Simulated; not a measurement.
# PH− (quartet): wave-function methods side by side at distance P1–H2 = 1.945 Å, 6-31++G**, part 2 of 2

Gaussian basis; 6-31++G**, core rule «outside noble gas», up to 5 orbitals frozen. Earlier steps stand in the parts before.

### Step 9. CASSCF and MRCISD+Q, 7 electrons in 5 orbitals

in.yaml

```yaml
crystal:
  periodic: [false, false, false]
  atoms:
    - {symbol: P, position_ang: [0.000000, 0.000000, 0.000000]}
    - {symbol: H, position_ang: [0.000000, 0.000000, 1.945000]}
basis:
  gaussian: {orbitals: "6-31++G**"}
total_charge: -1
magnetization: {spin_polarized: false, initial_magnetization: 3}
correlation: {method: fic_mrcisd_q, electrons: outside_noble_gas, active_space: {window: {electrons: 7, orbitals: 5}, shells: [{species: H, l: s, shell: 1}, {species: P, l: s, shell: 3}, {species: P, l: p, shell: 3}]}}
```

Started as:

```bash
$ dft run in.yaml --threads 1 --pin off --events-out ev --progress --plain --max-ram 2393MiB
```

Standard output:

```text
Functional definition: HF
  name "HF"
  cite "Fock, Z. Phys. 61, 126 (1930) doi:10.1007/BF01340294"
  parent pbe
  exchange = exact_x
  correlation = 0
428 factors; integrals over basis functions are off by at most 2.0e-7 eV
mean field evaluation 1: about -9280.9832 eV, gradient 1.7e1 eV
mean field evaluation 2: about -9281.1628 eV, gradient 1.7e1 eV
mean field evaluation 4: about -9284.0995 eV, gradient 1.8e0 eV
mean field evaluation 8: about -9284.1913 eV, gradient 2.8e-1 eV
mean field evaluation 16: about -9284.1940 eV, gradient 1.8e-6 eV
a density is far from that of the atoms, so the factors are made again for it
436 factors; integrals over basis functions are off by at most 2.1e-7 eV
mean field evaluation 32: about -9284.1280 eV, gradient 6.5e-1 eV
mean field -9284.19401845 eV, -341.1878371251 hartree, gradient 2.5e-6 eV, S^2 3.750000; 2 other end points of the search recorded, 0 dependent functions left out
reference -9284.19401845 eV, -341.1878371251 hartree; 10, 7 occupied and 19, 22 virtual orbitals, 436 factors
state -9284.19401845 eV, -341.1878371251 hartree
contracted CI cycle   1: correlation 0.00000000 eV, 0.0000000000 hartree, residual 1.20e1 eV
contracted CI cycle   2: correlation -2.72052679 eV, -0.0999775154 hartree, residual 2.04e0 eV
contracted CI cycle   3: correlation -2.83218447 eV, -0.1040808596 hartree, residual 5.26e-1 eV
contracted CI cycle   4: correlation -2.84270408 eV, -0.1044674482 hartree, residual 2.05e-1 eV
contracted CI cycle   5: correlation -2.84396167 eV, -0.1045136637 hartree, residual 5.91e-2 eV
contracted CI cycle   6: correlation -2.84405926 eV, -0.1045172500 hartree, residual 1.89e-2 eV
contracted CI cycle   7: correlation -2.84406892 eV, -0.1045176051 hartree, residual 6.61e-3 eV
contracted CI cycle   8: correlation -2.84407000 eV, -0.1045176447 hartree, residual 2.07e-3 eV
contracted CI cycle   9: correlation -2.84407012 eV, -0.1045176490 hartree, residual 5.64e-4 eV
contracted CI cycle  10: correlation -2.84407013 eV, -0.1045176494 hartree, residual 1.75e-4 eV
state -9284.19401845 eV, -341.1878371251 hartree; corrected -9287.26179442 eV, -341.3005758127 hartree
Total energy: -9287.26179442 eV, -341.3005758127 hartree
Checks for a lower state left out: starts, orbital_swaps
```

It took 0.51 s on 1 thread of Arm Neoverse V2, shared host.

From the report: 3 determinants; active occupations 2.00, 2.00, 1.00, 1.00, 1.00.

### Step 10. CASSCF and NEVPT2, 7 electrons in 5 orbitals

in.yaml

```yaml
crystal:
  periodic: [false, false, false]
  atoms:
    - {symbol: P, position_ang: [0.000000, 0.000000, 0.000000]}
    - {symbol: H, position_ang: [0.000000, 0.000000, 1.945000]}
basis:
  gaussian: {orbitals: "6-31++G**"}
total_charge: -1
magnetization: {spin_polarized: false, initial_magnetization: 3}
correlation: {method: sc_nevpt2, electrons: outside_noble_gas, active_space: {window: {electrons: 7, orbitals: 5}, shells: [{species: H, l: s, shell: 1}, {species: P, l: s, shell: 3}, {species: P, l: p, shell: 3}]}}
```

Same command.

Standard output:

```text
Functional definition: HF
  name "HF"
  cite "Fock, Z. Phys. 61, 126 (1930) doi:10.1007/BF01340294"
  parent pbe
  exchange = exact_x
  correlation = 0
428 factors; integrals over basis functions are off by at most 2.0e-7 eV
mean field evaluation 1: about -9280.9832 eV, gradient 1.7e1 eV
mean field evaluation 2: about -9281.1628 eV, gradient 1.7e1 eV
mean field evaluation 4: about -9284.0995 eV, gradient 1.8e0 eV
mean field evaluation 8: about -9284.1913 eV, gradient 2.8e-1 eV
mean field evaluation 16: about -9284.1940 eV, gradient 1.8e-6 eV
a density is far from that of the atoms, so the factors are made again for it
436 factors; integrals over basis functions are off by at most 2.1e-7 eV
mean field evaluation 32: about -9284.1280 eV, gradient 6.5e-1 eV
mean field -9284.19401845 eV, -341.1878371251 hartree, gradient 2.5e-6 eV, S^2 3.750000; 2 other end points of the search recorded, 0 dependent functions left out
reference -9284.19401845 eV, -341.1878371251 hartree; 10, 7 occupied and 19, 22 virtual orbitals, 436 factors
state -9284.19401845 eV, -341.1878371251 hartree
state -9284.19401845 eV, -341.1878371251 hartree; corrected -9286.42214424 eV, -341.2697192378 hartree
Total energy: -9286.42214424 eV, -341.2697192378 hartree
Checks for a lower state left out: starts, orbital_swaps
```

Run time: 0.3 s. Hardware: 1 thread of Arm Neoverse V2, shared host.

From the report: 3 determinants; active occupations 2.00, 2.00, 1.00, 1.00, 1.00.

### Step 11. Full CI

in.yaml

```yaml
crystal:
  periodic: [false, false, false]
  atoms:
    - {symbol: P, position_ang: [0.000000, 0.000000, 0.000000]}
    - {symbol: H, position_ang: [0.000000, 0.000000, 1.945000]}
basis:
  gaussian: {orbitals: "6-31++G**"}
total_charge: -1
magnetization: {spin_polarized: false, initial_magnetization: 3}
correlation: {method: fci, electrons: outside_noble_gas}
```

Same command.

Standard output:

```text
Functional definition: HF
  name "HF"
  cite "Fock, Z. Phys. 61, 126 (1930) doi:10.1007/BF01340294"
  parent pbe
  exchange = exact_x
  correlation = 0
428 factors; integrals over basis functions are off by at most 2.0e-7 eV
mean field evaluation 1: about -9280.9832 eV, gradient 1.7e1 eV
mean field evaluation 2: about -9281.1628 eV, gradient 1.7e1 eV
mean field evaluation 4: about -9284.0995 eV, gradient 1.8e0 eV
mean field evaluation 8: about -9284.1913 eV, gradient 2.8e-1 eV
mean field evaluation 16: about -9284.1940 eV, gradient 1.8e-6 eV
a density is far from that of the atoms, so the factors are made again for it
436 factors; integrals over basis functions are off by at most 2.1e-7 eV
mean field evaluation 32: about -9284.1280 eV, gradient 6.5e-1 eV
mean field -9284.19401845 eV, -341.1878371251 hartree, gradient 2.5e-6 eV, S^2 3.750000; 2 other end points of the search recorded, 0 dependent functions left out
mean field evaluation 64: about -9284.2853 eV, gradient 1.8e-3 eV
5 core orbitals not correlated: weight in the atoms' cores, before any rotation towards them, 1.000 or more for the frozen orbitals, at most 0.000 for the correlated occupied ones
reference -9284.19401845 eV, -341.1878371251 hartree; 5, 2 occupied and 19, 22 virtual orbitals, 436 factors
state -9287.28339313 eV, -341.3013695506 hartree
Total energy: -9287.28339313 eV, -341.3013695506 hartree
```

Wall time 39 s (1 thread of Arm Neoverse V2, shared host); peak memory 0.38 GiB.

From the report: 2,943,076 determinants, symmetry A2.

### Step 12. How many determinants matter

Natural occupations of the FCI state about the gap (report; correlated orbitals 1 to 10): 1.955, 1.919, 0.993, 0.991, 0.991, 0.058, 0.018, 0.011, 0.011, 0.009. The count of effectively unpaired electrons, Σ n²(2 − n)², is 3.05; a single determinant of this spin has 3.

### Step 13. The ladder

The yardstick is full CI for this spin, exact in this basis with these frozen cores. Rows without a time come out of other runs: HF, MP2 and CCSD of CCSD(T), CCSDT of CCSDT(Q), CASSCF and MRCISD of the multireference runs.

Differences are taken before rounding.

```
          method  energy from the lowest RHF (kJ/mol)  from FCI (kJ/mol)    time
             RHF                                  0.0             +298.1        
             UHF                                 -8.8             +289.3        
            RMP2                               -229.8              +68.3        
            UMP2                               -228.0              +70.1        
            CISD                               -279.0              +19.1  0.81 s
           RCCSD                               -287.6              +10.5        
           UCCSD                               -287.7              +10.4        
        RCCSD(T)                               -295.6               +2.5  0.54 s
        UCCSD(T)                               -295.6               +2.5   0.6 s
         BCCD(T)                               -295.6               +2.5  0.63 s
          RCCSDT                               -297.7               +0.4        
          UCCSDT                               -297.8               +0.3        
       RCCSDT(Q)                               -298.0                0.0   2.9 s
       UCCSDT(Q)                               -298.1                0.0   2.9 s
  CASSCF valence                                  0.0             +298.1        
  NEVPT2 valence                               -215.0              +83.1   0.3 s
  MRCISD valence                               -274.4              +23.7        
MRCISD+Q valence                               -296.0               +2.1  0.51 s
             FCI                               -298.1                  0    39 s
```

Among the levels timed on like hardware and quicker than the yardstick, those that no quicker one beats, quickest first: NEVPT2 valence (0.3 s, +83.1 kJ/mol); MRCISD+Q valence (0.51 s, +2.1 kJ/mol); UCCSDT(Q) (2.9 s, 0.0 kJ/mol). Runs this short are mostly start-up, so their order is noise.

### Step 14. Summary of results

This closing draws on all 2 parts.

| quantity | value |
| --- | --- |
| FCI below the RHF energy | -3.0895 eV |
| RMP2 from FCI | +68.3 kJ/mol |
| UMP2 from FCI | +70.1 kJ/mol |
| RCCSD from FCI | +10.5 kJ/mol |
| RCCSD(T) from FCI | +2.5 kJ/mol |
| UCCSD(T) from FCI | +2.5 kJ/mol |
| RCCSDT(Q) from FCI | 0.0 kJ/mol |
| UCCSDT(Q) from FCI | 0.0 kJ/mol |
| NEVPT2 valence from FCI | +83.1 kJ/mol |
| MRCISD+Q valence from FCI | +2.1 kJ/mol |
| levels within 1 kcal/mol (43 meV) | RCCSD(T), UCCSD(T), BCCD(T), RCCSDT, UCCSDT, RCCSDT(Q), UCCSDT(Q), MRCISD+Q valence |
| T1 diagnostic | 0.038 |
| effectively unpaired electrons | 3.05 |

RCCSD(T) misses by +2.5 kJ/mol, 0.8 % of the correlation energy. One determinant dominates. Of the multireference levels listed MRCISD+Q valence comes nearest in total energy (+2.1 kJ/mol), which doesn't show that its space is the better one. These misses are within one basis, not against nature; the frozen cores of restricted and unrestricted runs differ, which can shift their rows. The highest orbital lies above zero: the basis alone holds the extra electron.
